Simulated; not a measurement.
## Ladder of methods for the formation enthalpy of rock-salt LiBr

Reference value: -1.819 ± 0.005 eV/atom (measured, 298 K, copied from a table, unchecked, no zero-point or thermal correction; as tabulated in Wang et al. (2021), doi:10.1038/s41598-021-94550-5).

Problem. Which of these levels comes closest to the reference?
A) PBE-D4
B) HSE06
C) PBEsol
D) PBE

Solution. B, HSE06

```json
[
 {"level (code)": "PBE", "value (eV/atom)": "-1.546", "difference (eV/atom)": "+0.273"},
 {"level (code)": "PBEsol", "value (eV/atom)": "-1.558", "difference (eV/atom)": "+0.261"},
 {"level (code)": "PBE-D4", "value (eV/atom)": "-1.570", "difference (eV/atom)": "+0.249"},
 {"level (code)": "HSE06", "value (eV/atom)": "-1.674", "difference (eV/atom)": "+0.145"}
]
```

The best agreement in this table is that of HSE06 (+0.145 eV/atom). PBE (+0.273 eV/atom) misses by most. Of these only HSE06 lands within 0.2 eV/atom. All 4 levels lie above the reference.

The measured value isn't corrected to a static lattice, so vibrations enter the comparison.  PBE, PBEsol, PBE-D4, HSE06: an element's reference phase differs from the standard state of thermochemical tables. HSE06: hybrids on metals are sensitive to the k mesh and can open a false gap. Each level is taken at its own relaxed cell. The program's density-functional and Hartree–Fock values are scalar-relativistic unless marked +SOC, with PAW data made under PBE.

Differences are worked out from the printed values.
